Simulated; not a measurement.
According to r²SCAN (plane waves, PAW), BaTiO3 in the cubic perovskite structure (Pm-3m) relaxes to a = 3.994 Å. Ba has 12 nearest neighbours from 2.82 Å (cuboctahedral); Ti has 6 nearest neighbours from 2.00 Å (octahedral). Against the elements it lies at -3.37 eV/atom, with no fitted shifts.

It is gapped at this level: 2.17 eV (indirect). The valence maximum lies at R and the conduction minimum at Γ. HSE06 on the same cell gives 3.21 eV. Gap from r²SCAN with spin–orbit coupling: 2.16 eV.

The bulk modulus is 181 GPa. Bader charges are Ba +1.57, Ti +2.32, O -1.30 e.

Measured, for comparison: gap (eV) 3.20 [temperature not stated; as given in Yu-ichiro Matsushita, Kazuma Nakamura, Atsushi Oshiyama, Physical Review B (2011), arXiv:1104.2769] against 2.17 (2.16 with spin–orbit coupling); HSE06 3.21; a (Å) 4.001 [high temperature; as given in Yubo Zhang, Jianwei Sun, John P. Perdew et al., Physical review. B. (2017), arXiv:1702.04817] against 3.994; B₀ (GPa) 162 [temperature not stated; as given in Yu-ichiro Matsushita, Kazuma Nakamura, Atsushi Oshiyama, Physical Review B (2011), arXiv:1104.2769] against 181. The calculation is for a static lattice.

This is a known high-temperature phase of the composition, computed here at zero pressure and temperature. The r²SCAN relaxation kept the symmetry of its start; its stability against distortions is not shown here. No spin polarisation was allowed. The references are the lowest solids computed at this level, not always the standard phases (solids in place of the gases). Scalar-relativistic: spin–orbit coupling is off unless named, which matters more the heavier the elements.

Potentials: the later of the program's two PAW sets.
